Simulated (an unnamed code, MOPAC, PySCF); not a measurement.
**Zinc-blende BP: properties by level of theory**

Reference values: lattice constant a 4.525 Å (measured, static lattice: zero-point anharmonic expansion removed; as tabulated in Mejia-Rodriguez and Trickey (2018), arXiv:1807.09216); bulk modulus 176 GPa (measured, 0 K, zero-point effect removed, our sources range from 168 to 176; as tabulated in Goldzak et al. (2022), arXiv:2208.04865).

| level (code) | lattice constant a (Å) | bulk modulus (GPa) |
|---|---|---|
| MNDO semi-empirical Hartree-Fock (MOPAC) | 4.338 | 303 |
| PBEsol-D3(BJ) (unnamed code) | 4.488 | 176 |
| PBE0 (unnamed code) | 4.523 | 175 |
| MP2 (PySCF) | 4.487 | 184 |

Differences from the reference values (errors of the level alone only where the reference is corrected to a static lattice):

```tsv
level	lattice constant a (%)	bulk modulus (%)
MNDO semi-empirical Hartree-Fock (MOPAC)	-4.13	+72
PBEsol-D3(BJ)	-0.82	0.0
PBE0	-0.04	-0.6
MP2	-0.84	+4.5
```

Nearest: lattice constant a, PBE0; bulk modulus, PBEsol-D3(BJ) or PBE0.

Caveats: the method was fitted mainly to molecules (MNDO semi-empirical Hartree-Fock (MOPAC)); the run uses a supercell at the zone centre in place of a k mesh (MNDO semi-empirical Hartree-Fock (MOPAC)); the values are extrapolated from small k meshes and basis sets and are uncertain by at least 0.02 Å and 3 %, a large part of their differences from the reference (MP2 (PySCF)). The unnamed code's density-functional and Hartree–Fock values are scalar-relativistic unless marked +SOC, with PAW data made under PBE.

Differences are worked out from the printed values.

Computed values are for the static lattice.

The unnamed code is a program for electronic structure.
